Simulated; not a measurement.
Property card for Nb5Si3

Nb5Si3:
```xyz
16
Lattice="-3.2556 3.2556 5.8666 3.2556 -3.2556 5.8666 3.2556 3.2556 -5.8666" Properties=species:S:1:pos:R:3 pbc="T T T"
Si     0.0000     0.0000     2.9333
Si     0.0000     0.0000     8.7999
Nb     1.0817     4.3373     1.7515
Nb     2.1739     1.0817     1.7515
Nb     2.1739    -1.0817     7.6181
Nb     1.0817     2.1739     7.6181
Nb     1.0817     2.1739     4.1151
Nb     2.1739    -1.0817     4.1151
Nb     2.1739     1.0817    -1.7515
Nb     1.0817     4.3373    -1.7515
Nb     0.0000     0.0000     0.0000
Nb     0.0000     0.0000     5.8666
Si    -0.8422     2.4134     5.8666
Si     0.8422     2.4134     0.0000
Si     4.0978     0.8422     0.0000
Si     2.4134     0.8422     5.8666
```

Space group I4/mcm (No. 140); conventional cell a = b = 6.5112 Å, c = 11.7332 Å, α = β = γ = 90.00°.

Method: LDA (plane waves, PAW). The cell and atoms are relaxed at this level. Other levels are named where they apply.

### Cell and energy

```
Quantity                                                      Result
-----------------------------------------------------  -------------
Volume per atom                                             15.55 Å³
Density                                                   7.33 g/cm³
Formation energy from the elements (no fitted shifts)  -0.72 eV/atom
```

### Electronic structure

```
Property                                                                    Result
------------------------------------  --------------------------------------------
Electronic character                                             metallic (no gap)
Density of states at the Fermi level  0.36 states/eV per atom (mean over ±0.08 eV)
```

### Mechanics

```
Property                             Result
----------------------------------  -------
Bulk modulus (Birch–Murnaghan fit)  214 GPa
Pressure derivative B′                  4.1
```

Measured values beside these (the calculation is for a static lattice, so differences also hold thermal and zero-point effects unless the basis says static lattice):

| quantity | measured | LDA | basis and source |
|---|---|---|---|
| ΔH_f (eV/atom) | -0.67 | -0.72 | room temperature; 298 K; as given in Amanda Wang, Ryan Kingsbury, Matthew McDermott et al., Scientific Reports (2021), doi:10.1038/s41598-021-94550-5 |

The workflow started from an entry of the Crystallography Open Database (COD), which files this formula under 2 space groups. Its standing as an ambient phase is unchecked. The cell was relaxed with LDA under the symmetry of its start; its stability against distortions is not shown here. No spin polarisation was allowed. The references are the lowest solids computed at this level, not always the standard phases. Scalar-relativistic: spin–orbit coupling is off unless named, which matters more the heavier the elements.

Potentials: the later of the program's two PAW sets.
